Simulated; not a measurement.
# SiHS (quartet): PBE, BLYP, r2SCAN, PBE0, B3LYP, wB97M-V, B2PLYP over vertical spin and charge gaps, cc-pVTZ, part 2 of 3

Gaussian basis; cc-pVTZ, all electrons in the functionals, frozen cores in the correlation of double hybrids and RPA. The steps go on from the part before.

### 16 PBE0, charge 0, sextet

Input file in.yaml:

```yaml
crystal:
  periodic: [false, false, false]
  atoms:
    - {symbol: Si, position_ang: [0.000000, -0.094141, 1.124038]}
    - {symbol: S, position_ang: [0.000000, 0.044996, -1.043902]}
    - {symbol: H, position_ang: [0.000000, 1.191747, 1.888549]}
basis:
  gaussian: {orbitals: cc-pVTZ}
magnetization: {spin_polarized: true, initial_magnetization: 5}
hamiltonian: {xc: {name: PBE0}}
output: {forces: true, orbitals: {seedname: orbitals}}
```

The run is started by

```bash
$ dft run in.yaml --threads 1 --pin off --events-out ev --progress --plain --max-ram 4096MiB --backend cpu
```

The program printed (excerpt; [...] marks lines left out):

```text
Functional definition: PBE0
  name "PBE0"
  cite "Adamo & Barone, J. Chem. Phys. 110, 6158 (1999) doi:10.1063/1.478522"
  cite "Perdew, Burke & Ernzerhof, Phys. Rev. Lett. 77, 3865 (1996) doi:10.1103/PhysRevLett.77.3865"
  parent pbe
[...]
628 factors; their error is unknown
[...]
mean field -18713.81305021 eV, -687.7199449171 hartree, gradient 3.2e-5 eV, S^2 8.755364; 3 other end points of the search recorded, 0 dependent functions left out
[...]
reference -18713.81307362 eV, -687.7199457775 hartree; 18, 13 occupied and 64, 69 virtual orbitals, 628 factors
Total energy: -18713.81307362 eV, -687.7199457775 hartree
Atom 0 at     0.000000    -0.094141     1.124038 Å, force     0.000000     0.393304     5.476806 eV/Å
Atom 1 at     0.000000     0.044996    -1.043902 Å, force     0.000000    -0.188571    -6.361324 eV/Å
Atom 2 at     0.000000     1.191747     1.888549 Å, force    -0.000000    -0.204732     0.884517 eV/Å
Dipole moment:    -0.000000    -0.066624    -0.636517 e Å
```

Run time: 2.6 s. Hardware: 1 thread of AMD EPYC 7R13, shared host.

From the report: ⟨S²⟩ of the determinant 8.755 (pure sextet: 8.75).

From charge 0, quartet: +542.0 kJ/mol.

### 17 PBE0, charge 1, triplet

in.yaml, as its differences from that of step 16:

```diff
@@ -8,4 +8,5 @@
   gaussian: {orbitals: cc-pVTZ}
-magnetization: {spin_polarized: true, initial_magnetization: 5}
+total_charge: 1
+magnetization: {spin_polarized: true, initial_magnetization: 2}
 hamiltonian: {xc: {name: PBE0}}
-output: {forces: true, orbitals: {seedname: orbitals}}
+output: {orbitals: {seedname: orbitals}}
```

Same command.

The program printed (excerpt; [...] marks lines left out):

```text
Functional definition: PBE0
  name "PBE0"
  cite "Adamo & Barone, J. Chem. Phys. 110, 6158 (1999) doi:10.1063/1.478522"
  cite "Perdew, Burke & Ernzerhof, Phys. Rev. Lett. 77, 3865 (1996) doi:10.1103/PhysRevLett.77.3865"
  parent pbe
[...]
628 factors; their error is unknown
[...]
mean field -18711.90685403 eV, -687.6498934995 hartree, gradient 1.0e-5 eV, S^2 2.007992; 1 other end points of the search recorded, 0 dependent functions left out
reference -18711.90687743 eV, -687.6498943596 hartree; 16, 14 occupied and 66, 68 virtual orbitals, 628 factors
Total energy: -18711.90687743 eV, -687.6498943596 hartree
```

Wall time 4.1 s (1 thread of AMD EPYC 7R13, shared host).

From the report: ⟨S²⟩ of the determinant 2.008 (pure triplet: 2.00).

From charge 0, quartet: +725.9 kJ/mol.

### 18 PBE0, charge 1, quintet

in.yaml, as its differences from that of step 17:

```diff
@@ -9,3 +9,3 @@
 total_charge: 1
-magnetization: {spin_polarized: true, initial_magnetization: 2}
+magnetization: {spin_polarized: true, initial_magnetization: 4}
 hamiltonian: {xc: {name: PBE0}}
```

Same command.

The program printed (excerpt; [...] marks lines left out):

```text
Functional definition: PBE0
  name "PBE0"
  cite "Adamo & Barone, J. Chem. Phys. 110, 6158 (1999) doi:10.1063/1.478522"
  cite "Perdew, Burke & Ernzerhof, Phys. Rev. Lett. 77, 3865 (1996) doi:10.1103/PhysRevLett.77.3865"
  parent pbe
[...]
628 factors; their error is unknown
[...]
mean field -18709.17476678 eV, -687.5494911452 hartree, gradient 3.6e-5 eV, S^2 6.007110; 0 other end points of the search recorded, 0 dependent functions left out
reference -18709.17479075 eV, -687.5494920257 hartree; 17, 13 occupied and 65, 69 virtual orbitals, 628 factors
Total energy: -18709.17479075 eV, -687.5494920257 hartree
```

Wall time 1.9 s (1 thread of AMD EPYC 7R13, shared host).

From the report: ⟨S²⟩ of the determinant 6.007 (pure quintet: 6.00).

From charge 0, quartet: +989.5 kJ/mol.

### 19 B3LYP, charge 0, quartet

in.yaml, as its differences from that of step 18:

```diff
@@ -8,5 +8,3 @@
   gaussian: {orbitals: cc-pVTZ}
-total_charge: 1
-magnetization: {spin_polarized: true, initial_magnetization: 4}
-hamiltonian: {xc: {name: PBE0}}
-output: {orbitals: {seedname: orbitals}}
+magnetization: {spin_polarized: true, initial_magnetization: 3}
+hamiltonian: {xc: {name: B3LYP}}
```

The command is unchanged.

The program printed (excerpt; [...] marks lines left out):

```text
Functional definition: B3LYP
  name "B3LYP"
  cite "Stephens, Devlin, Chabalowski & Frisch, J. Phys. Chem. 98, 11623 (1994) doi:10.1021/j100096a001"
  cite "Becke, Phys. Rev. A 38, 3098 (1988) doi:10.1103/PhysRevA.38.3098"
  cite "Lee, Yang & Parr, Phys. Rev. B 37, 785 (1988) doi:10.1103/PhysRevB.37.785"
  cite "Vosko, Wilk & Nusair, Can. J. Phys. 58, 1200 (1980) doi:10.1139/p80-159"
[...]
628 factors; their error is unknown
[...]
mean field -18727.46849455 eV, -688.2217732406 hartree, gradient 3.4e-6 eV, S^2 3.757071; 2 other end points of the search recorded, 0 dependent functions left out
reference -18727.46868495 eV, -688.2217802376 hartree; 17, 14 occupied and 65, 68 virtual orbitals, 628 factors
Total energy: -18727.46868495 eV, -688.2217802376 hartree
```

Wall time 6.5 s (1 thread of AMD EPYC 7R13, shared host).

From the report: ⟨S²⟩ of the determinant 3.757 (pure quartet: 3.75).

### 20 B3LYP, charge 0, doublet

in.yaml, as its differences from that of step 19:

```diff
@@ -8,3 +8,3 @@
   gaussian: {orbitals: cc-pVTZ}
-magnetization: {spin_polarized: true, initial_magnetization: 3}
+magnetization: {spin_polarized: true, initial_magnetization: 1}
 hamiltonian: {xc: {name: B3LYP}}
```

Launched as before.

The program printed (excerpt; [...] marks lines left out):

```text
Functional definition: B3LYP
  name "B3LYP"
  cite "Stephens, Devlin, Chabalowski & Frisch, J. Phys. Chem. 98, 11623 (1994) doi:10.1021/j100096a001"
  cite "Becke, Phys. Rev. A 38, 3098 (1988) doi:10.1103/PhysRevA.38.3098"
  cite "Lee, Yang & Parr, Phys. Rev. B 37, 785 (1988) doi:10.1103/PhysRevB.37.785"
  cite "Vosko, Wilk & Nusair, Can. J. Phys. 58, 1200 (1980) doi:10.1139/p80-159"
[...]
628 factors; their error is unknown
[...]
mean field -18729.67664911 eV, -688.3029214241 hartree, gradient 3.1e-5 eV, S^2 0.758599; 2 other end points of the search recorded, 0 dependent functions left out
reference -18729.67683105 eV, -688.3029281101 hartree; 16, 15 occupied and 66, 67 virtual orbitals, 628 factors
Total energy: -18729.67683105 eV, -688.3029281101 hartree
```

Run time: 2.4 s. Hardware: 1 thread of AMD EPYC 7R13, shared host.

From the report: ⟨S²⟩ of the determinant 0.759 (pure doublet: 0.75).

From charge 0, quartet: -213.1 kJ/mol.

### 21 B3LYP, charge 0, sextet

in.yaml, as its differences from that of step 20:

```diff
@@ -8,3 +8,3 @@
   gaussian: {orbitals: cc-pVTZ}
-magnetization: {spin_polarized: true, initial_magnetization: 1}
+magnetization: {spin_polarized: true, initial_magnetization: 5}
 hamiltonian: {xc: {name: B3LYP}}
```

Same command.

The program printed (excerpt; [...] marks lines left out):

```text
Functional definition: B3LYP
  name "B3LYP"
  cite "Stephens, Devlin, Chabalowski & Frisch, J. Phys. Chem. 98, 11623 (1994) doi:10.1021/j100096a001"
  cite "Becke, Phys. Rev. A 38, 3098 (1988) doi:10.1103/PhysRevA.38.3098"
  cite "Lee, Yang & Parr, Phys. Rev. B 37, 785 (1988) doi:10.1103/PhysRevB.37.785"
  cite "Vosko, Wilk & Nusair, Can. J. Phys. 58, 1200 (1980) doi:10.1139/p80-159"
[...]
628 factors; their error is unknown
[...]
mean field -18721.64808195 eV, -688.0078770228 hartree, gradient 6.3e-5 eV, S^2 8.753839; 2 other end points of the search recorded, 0 dependent functions left out
reference -18721.64827077 eV, -688.0078839618 hartree; 18, 13 occupied and 64, 69 virtual orbitals, 628 factors
Total energy: -18721.64827077 eV, -688.0078839618 hartree
```

Wall time 2.1 s (1 thread of AMD EPYC 7R13, shared host).

From the report: ⟨S²⟩ of the determinant 8.754 (pure sextet: 8.75).

From charge 0, quartet: +561.6 kJ/mol.

### 22 B3LYP, charge 1, triplet

in.yaml, as its differences from that of step 21:

```diff
@@ -8,3 +8,4 @@
   gaussian: {orbitals: cc-pVTZ}
-magnetization: {spin_polarized: true, initial_magnetization: 5}
+total_charge: 1
+magnetization: {spin_polarized: true, initial_magnetization: 2}
 hamiltonian: {xc: {name: B3LYP}}
```

Launched as before.

The program printed (excerpt; [...] marks lines left out):

```text
Functional definition: B3LYP
  name "B3LYP"
  cite "Stephens, Devlin, Chabalowski & Frisch, J. Phys. Chem. 98, 11623 (1994) doi:10.1021/j100096a001"
  cite "Becke, Phys. Rev. A 38, 3098 (1988) doi:10.1103/PhysRevA.38.3098"
  cite "Lee, Yang & Parr, Phys. Rev. B 37, 785 (1988) doi:10.1103/PhysRevB.37.785"
  cite "Vosko, Wilk & Nusair, Can. J. Phys. 58, 1200 (1980) doi:10.1139/p80-159"
[...]
628 factors; their error is unknown
[...]
mean field -18720.07903205 eV, -687.9502155023 hartree, gradient 2.4e-6 eV, S^2 2.006688; 1 other end points of the search recorded, 0 dependent functions left out
reference -18720.07923253 eV, -687.9502228700 hartree; 16, 14 occupied and 66, 68 virtual orbitals, 628 factors
Total energy: -18720.07923253 eV, -687.9502228700 hartree
```

Wall time 4.1 s (1 thread of AMD EPYC 7R13, shared host).

From the report: ⟨S²⟩ of the determinant 2.007 (pure triplet: 2.00).

From charge 0, quartet: +713.0 kJ/mol.

### 23 B3LYP, charge 1, quintet

in.yaml, as its differences from that of step 22:

```diff
@@ -9,3 +9,3 @@
 total_charge: 1
-magnetization: {spin_polarized: true, initial_magnetization: 2}
+magnetization: {spin_polarized: true, initial_magnetization: 4}
 hamiltonian: {xc: {name: B3LYP}}
```

Launched as before.

The program printed (excerpt; [...] marks lines left out):

```text
Functional definition: B3LYP
  name "B3LYP"
  cite "Stephens, Devlin, Chabalowski & Frisch, J. Phys. Chem. 98, 11623 (1994) doi:10.1021/j100096a001"
  cite "Becke, Phys. Rev. A 38, 3098 (1988) doi:10.1103/PhysRevA.38.3098"
  cite "Lee, Yang & Parr, Phys. Rev. B 37, 785 (1988) doi:10.1103/PhysRevB.37.785"
  cite "Vosko, Wilk & Nusair, Can. J. Phys. 58, 1200 (1980) doi:10.1139/p80-159"
[...]
628 factors; their error is unknown
[...]
mean field -18717.11093315 eV, -687.8411398797 hartree, gradient 2.5e-5 eV, S^2 6.005341; 2 other end points of the search recorded, 0 dependent functions left out
reference -18717.11112896 eV, -687.8411470758 hartree; 17, 13 occupied and 65, 69 virtual orbitals, 628 factors
Total energy: -18717.11112896 eV, -687.8411470758 hartree
```

It took 2 s on 1 thread of AMD EPYC 7R13, shared host.

From the report: ⟨S²⟩ of the determinant 6.005 (pure quintet: 6.00).

From charge 0, quartet: +999.4 kJ/mol.

### 24 wB97M-V, charge 0, quartet

in.yaml, as its differences from that of step 23:

```diff
@@ -8,4 +8,4 @@
   gaussian: {orbitals: cc-pVTZ}
-total_charge: 1
-magnetization: {spin_polarized: true, initial_magnetization: 4}
-hamiltonian: {xc: {name: B3LYP}}
+magnetization: {spin_polarized: true, initial_magnetization: 3}
+hamiltonian: {xc: {name: wB97M-V}}
+output: {orbitals: {seedname: orbitals}}
```

Launched as before.

The program printed (excerpt; [...] marks lines left out):

```text
Functional definition: wB97M-V
  name "wB97M-V"
  cite "Mardirossian & Head-Gordon, J. Chem. Phys. 144, 214110 (2016) doi:10.1063/1.4952647"
  cite "Becke, J. Chem. Phys. 107, 8554 (1997) doi:10.1063/1.475007"
  cite "Vydrov & Van Voorhis, J. Chem. Phys. 133, 244103 (2010) doi:10.1063/1.3521275"
  # Of w^i u^j: cxij and so on, Table III.
[...]
  gx(w, u) = 1 - cx + cx01*u + cx10*w
[...]
      + integral(e_c_pw_mod_opposite_spin*gos(b97_w_opposite, b97_u_opposite)) + vv10(b, c)
619 factors; their error is unknown
118 factors; integrals over basis functions are off by at most 3.9e-5 eV
[...]
mean field -18725.07229212 eV, -688.1337144255 hartree, gradient 8.3e-6 eV, S^2 3.754764; 2 other end points of the search recorded, 0 dependent functions left out
reference -18725.07232348 eV, -688.1337155780 hartree; 17, 14 occupied and 65, 68 virtual orbitals, 619 factors
Total energy: -18725.07232348 eV, -688.1337155780 hartree
```

Wall time 28 s (1 thread of AMD EPYC 7R13, shared host); peak memory 0.28 GiB.

From the report: ⟨S²⟩ of the determinant 3.755 (pure quartet: 3.75).

### 25 wB97M-V, charge 0, doublet

in.yaml, as its differences from that of step 24:

```diff
@@ -8,3 +8,3 @@
   gaussian: {orbitals: cc-pVTZ}
-magnetization: {spin_polarized: true, initial_magnetization: 3}
+magnetization: {spin_polarized: true, initial_magnetization: 1}
 hamiltonian: {xc: {name: wB97M-V}}
```

Same command.

The program printed (excerpt; [...] marks lines left out):

```text
Functional definition: wB97M-V
  name "wB97M-V"
  cite "Mardirossian & Head-Gordon, J. Chem. Phys. 144, 214110 (2016) doi:10.1063/1.4952647"
  cite "Becke, J. Chem. Phys. 107, 8554 (1997) doi:10.1063/1.475007"
  cite "Vydrov & Van Voorhis, J. Chem. Phys. 133, 244103 (2010) doi:10.1063/1.3521275"
  # Of w^i u^j: cxij and so on, Table III.
[...]
  gx(w, u) = 1 - cx + cx01*u + cx10*w
[...]
      + integral(e_c_pw_mod_opposite_spin*gos(b97_w_opposite, b97_u_opposite)) + vv10(b, c)
619 factors; their error is unknown
118 factors; integrals over basis functions are off by at most 3.9e-5 eV
[...]
mean field -18727.29455862 eV, -688.2153812130 hartree, gradient 1.6e-5 eV, S^2 0.759129; 3 other end points of the search recorded, 0 dependent functions left out
reference -18727.29459130 eV, -688.2153824141 hartree; 16, 15 occupied and 66, 67 virtual orbitals, 619 factors
Total energy: -18727.29459130 eV, -688.2153824141 hartree
```

It took 12 s on 1 thread of AMD EPYC 7R13, shared host.

From the report: ⟨S²⟩ of the determinant 0.759 (pure doublet: 0.75).

From charge 0, quartet: -214.4 kJ/mol.

### 26 wB97M-V, charge 0, sextet

in.yaml, as its differences from that of step 25:

```diff
@@ -8,4 +8,4 @@
   gaussian: {orbitals: cc-pVTZ}
-magnetization: {spin_polarized: true, initial_magnetization: 1}
+magnetization: {spin_polarized: true, initial_magnetization: 5}
 hamiltonian: {xc: {name: wB97M-V}}
-output: {orbitals: {seedname: orbitals}}
+output: {forces: true, orbitals: {seedname: orbitals}}
```

Same command.

The program printed:

```text
Functional definition: wB97M-V
  name "wB97M-V"
  cite "Mardirossian & Head-Gordon, J. Chem. Phys. 144, 214110 (2016) doi:10.1063/1.4952647"
  cite "Becke, J. Chem. Phys. 107, 8554 (1997) doi:10.1063/1.475007"
  cite "Vydrov & Van Voorhis, J. Chem. Phys. 133, 244103 (2010) doi:10.1063/1.3521275"
  # Of w^i u^j: cxij and so on, Table III.
  parameter omega = 0.3/bohr
  parameter cx = 0.15
  parameter cx01 = 1.007
  parameter cx10 = 0.259
  parameter css00 = 0.443
  parameter css04 = -1.437
  parameter css10 = -4.535
  parameter css20 = -3.390
  parameter css43 = 4.278
  parameter cos00 = 1.000
  parameter cos10 = 1.358
  parameter cos20 = 2.924
  parameter cos21 = -8.812
  parameter cos60 = -1.390
  parameter cos61 = 9.142
  parameter b = 6.0
  parameter c = 0.01
  gx(w, u) = 1 - cx + cx01*u + cx10*w
  gss(w, u) = css00 + css04*u^4 + css10*w + css20*w^2 + css43*w^4*u^3
  gos(w, u) = cos00 + cos10*w + (cos20 + cos21*u)*w^2 + (cos60 + cos61*u)*w^6
  exchange = spin_sum(e_x_unif_sr(omega)*gx(b97_w, b97_u_x)) + cx*exact_x_sr(omega) + exact_x_lr(omega)
  correlation = spin_sum(e_c_pw_mod_same_spin*gss(b97_w, b97_u_same))
      + integral(e_c_pw_mod_opposite_spin*gos(b97_w_opposite, b97_u_opposite)) + vv10(b, c)
619 factors; their error is unknown
118 factors; integrals over basis functions are off by at most 3.9e-5 eV
mean field evaluation 1: about -18717.9172 eV, gradient 1.1e1 eV
mean field evaluation 2: about -18718.8998 eV, gradient 6.2e0 eV
mean field evaluation 4: about -18719.1818 eV, gradient 4.7e-1 eV
mean field evaluation 8: about -18719.2068 eV, gradient 1.1e-1 eV
mean field evaluation 16: about -18719.2081 eV, gradient 2.1e-3 eV
mean field -18719.20809269 eV, -687.9182090716 hartree, gradient 4.6e-5 eV, S^2 8.752652; 3 other end points of the search recorded, 0 dependent functions left out
the calculation of the forces begins
reference -18719.20812301 eV, -687.9182101858 hartree; 18, 13 occupied and 64, 69 virtual orbitals, 619 factors
Total energy: -18719.20812301 eV, -687.9182101858 hartree
Atom 0 at     0.000000    -0.094141     1.124038 Å, force    -0.000000     0.458528     5.734073 eV/Å
Atom 1 at     0.000000     0.044996    -1.043902 Å, force     0.000000    -0.158011    -6.528170 eV/Å
Atom 2 at     0.000000     1.191747     1.888549 Å, force     0.000000    -0.300517     0.794096 eV/Å
Dipole moment:    -0.000000    -0.075505    -0.669240 e Å
```

Run time: 9 s. Hardware: 1 thread of AMD EPYC 7R13, shared host.

From the report: ⟨S²⟩ of the determinant 8.753 (pure sextet: 8.75).

From charge 0, quartet: +565.8 kJ/mol.

### 27 wB97M-V, charge 1, triplet

in.yaml, as its differences from that of step 26:

```diff
@@ -8,4 +8,5 @@
   gaussian: {orbitals: cc-pVTZ}
-magnetization: {spin_polarized: true, initial_magnetization: 5}
+total_charge: 1
+magnetization: {spin_polarized: true, initial_magnetization: 2}
 hamiltonian: {xc: {name: wB97M-V}}
-output: {forces: true, orbitals: {seedname: orbitals}}
+output: {orbitals: {seedname: orbitals}}
```

Same command.

The program printed (excerpt; [...] marks lines left out):

```text
Functional definition: wB97M-V
  name "wB97M-V"
  cite "Mardirossian & Head-Gordon, J. Chem. Phys. 144, 214110 (2016) doi:10.1063/1.4952647"
  cite "Becke, J. Chem. Phys. 107, 8554 (1997) doi:10.1063/1.475007"
  cite "Vydrov & Van Voorhis, J. Chem. Phys. 133, 244103 (2010) doi:10.1063/1.3521275"
  # Of w^i u^j: cxij and so on, Table III.
[...]
  gx(w, u) = 1 - cx + cx01*u + cx10*w
[...]
      + integral(e_c_pw_mod_opposite_spin*gos(b97_w_opposite, b97_u_opposite)) + vv10(b, c)
619 factors; their error is unknown
118 factors; integrals over basis functions are off by at most 3.9e-5 eV
[...]
mean field -18717.82250838 eV, -687.8672897873 hartree, gradient 5.2e-6 eV, S^2 2.004848; 1 other end points of the search recorded, 0 dependent functions left out
reference -18717.82254275 eV, -687.8672910501 hartree; 16, 14 occupied and 66, 68 virtual orbitals, 619 factors
Total energy: -18717.82254275 eV, -687.8672910501 hartree
```

It took 17 s on 1 thread of AMD EPYC 7R13, shared host; peak memory 0.28 GiB.

From the report: ⟨S²⟩ of the determinant 2.005 (pure triplet: 2.00).

From charge 0, quartet: +699.5 kJ/mol.

### 28 wB97M-V, charge 1, quintet

in.yaml, as its differences from that of step 27:

```diff
@@ -9,3 +9,3 @@
 total_charge: 1
-magnetization: {spin_polarized: true, initial_magnetization: 2}
+magnetization: {spin_polarized: true, initial_magnetization: 4}
 hamiltonian: {xc: {name: wB97M-V}}
```

Launched as before.

The program printed (excerpt; [...] marks lines left out):

```text
Functional definition: wB97M-V
  name "wB97M-V"
  cite "Mardirossian & Head-Gordon, J. Chem. Phys. 144, 214110 (2016) doi:10.1063/1.4952647"
  cite "Becke, J. Chem. Phys. 107, 8554 (1997) doi:10.1063/1.475007"
  cite "Vydrov & Van Voorhis, J. Chem. Phys. 133, 244103 (2010) doi:10.1063/1.3521275"
  # Of w^i u^j: cxij and so on, Table III.
[...]
  gx(w, u) = 1 - cx + cx01*u + cx10*w
[...]
      + integral(e_c_pw_mod_opposite_spin*gos(b97_w_opposite, b97_u_opposite)) + vv10(b, c)
619 factors; their error is unknown
118 factors; integrals over basis functions are off by at most 3.9e-5 eV
[...]
mean field -18714.83390802 eV, -687.7574607496 hartree, gradient 4.3e-5 eV, S^2 6.003444; 0 other end points of the search recorded, 0 dependent functions left out
reference -18714.83394104 eV, -687.7574619631 hartree; 17, 13 occupied and 65, 69 virtual orbitals, 619 factors
Total energy: -18714.83394104 eV, -687.7574619631 hartree
```

Wall time 6.5 s (1 thread of AMD EPYC 7R13, shared host).

From the report: ⟨S²⟩ of the determinant 6.003 (pure quintet: 6.00).

From charge 0, quartet: +987.9 kJ/mol.

### 29 B2PLYP, charge 0, quartet

Input file in.yaml:

```yaml
crystal:
  periodic: [false, false, false]
  atoms:
    - {symbol: Si, position_ang: [0.000000, -0.094141, 1.124038]}
    - {symbol: S, position_ang: [0.000000, 0.044996, -1.043902]}
    - {symbol: H, position_ang: [0.000000, 1.191747, 1.888549]}
basis:
  gaussian: {orbitals: cc-pVTZ}
magnetization: {spin_polarized: true, initial_magnetization: 3}
hamiltonian: {xc: {name: B2PLYP}}
correlation: {electrons: outside_noble_gas}
```

Same command.

The program printed (excerpt; [...] marks lines left out):

```text
Functional definition: B2PLYP
  name "B2PLYP"
  cite "Grimme, J. Chem. Phys. 124, 034108 (2006) doi:10.1063/1.2148954"
  cite "Becke, Phys. Rev. A 38, 3098 (1988) doi:10.1103/PhysRevA.38.3098"
  cite "Lee, Yang & Parr, Phys. Rev. B 37, 785 (1988) doi:10.1103/PhysRevB.37.785"
[...]
482 factors; integrals over basis functions are off by at most 6.8e-4 eV
[...]
mean field -18717.66658178 eV, -687.8615595904 hartree, gradient 9.5e-7 eV, S^2 3.762564; 3 other end points of the search recorded, 0 dependent functions left out
10 core orbitals not correlated: weight in the atoms' cores, before any rotation towards them, 1.000 or more for the frozen orbitals, at most 0.000 for the correlated occupied ones
reference -18717.66670251 eV, -687.8615640272 hartree; 7, 4 occupied and 65, 68 virtual orbitals, 482 factors
second order -7.51377431 eV of doubles, -0.00000000 eV of singles
Total energy: -18719.69542158 eV, -687.9361180777 hartree
```

Wall time 9 s (1 thread of AMD EPYC 7R13, shared host).

From the report: ⟨S²⟩ of the determinant 3.763 (pure quartet: 3.75).

(Continued in part 3 of 3.)
